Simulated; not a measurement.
Work function of relaxed, unreconstructed slabs of fcc Rh (eV), each level at its own lattice constant:

```json
[
 {"face": "(100)", "atoms in the slab": "8", "PBE": "5.07", "PBEsol": "5.21"},
 {"face": "(110)", "atoms in the slab": "12", "PBE": "4.57", "PBEsol": "4.68"},
 {"face": "(111)", "atoms in the slab": "6", "PBE": "5.13", "PBEsol": "?"},
 {"face": "(211)", "atoms in the slab": "24", "PBE": "4.86", "PBEsol": "4.98"}
]
```

Task: Estimate the withheld value from the difference of PBEsol and PBE on the other faces.

Result: Differences: (100) 0.14, (110) 0.11, (211) 0.12; mean 0.12. For the (111) face: 5.13 + (0.12) = 5.25 eV. The run gives 5.28 eV.

The lowest value belongs to the (110) face at every level.

Measured: (100) 5.3 ± 0.1 eV (measured, temperature not stated, sources range from 5.11 to 5.30; as tabulated in Patra et al. (2017), arXiv:1702.08515); (110) 4.86 ± 0.2 eV (measured, temperature not stated, sources range from 4.80 to 4.86; as tabulated in Patra et al. (2017), arXiv:1702.08515); (111) 5.46 ± 0.09 eV (measured, temperature not stated, sources range from 5.30 to 5.46; as tabulated in Patra et al. (2017), arXiv:1702.08515).

The program's density-functional and Hartree–Fock values are scalar-relativistic unless marked +SOC, with PAW data made under PBE.

The program is a quantum-chemistry and plane-wave code.
